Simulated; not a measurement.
Task: MgS (rock salt, space group No. 225) is relaxed with DFT-PBE with PAW potentials. What lattice parameters of the conventional cell result?

Result: a = 5.230 Å.

Task: Is it a metal or does it have a gap at this level?

Result: A gap of 2.76 eV, indirect.

Measured, for comparison: a (Å) 5.188 [static lattice; 0 K; as given in Tamar Goldzak, Xiao Wang, Hong-Zhou Ye et al., The Journal of Chemical Physics (2022), arXiv:2208.04865] against 5.230. The calculation is for a static lattice.

Space group Fm-3m (rock salt). The PBE relaxation kept the symmetry of its start.

Potentials: the later of the program's two PAW sets.
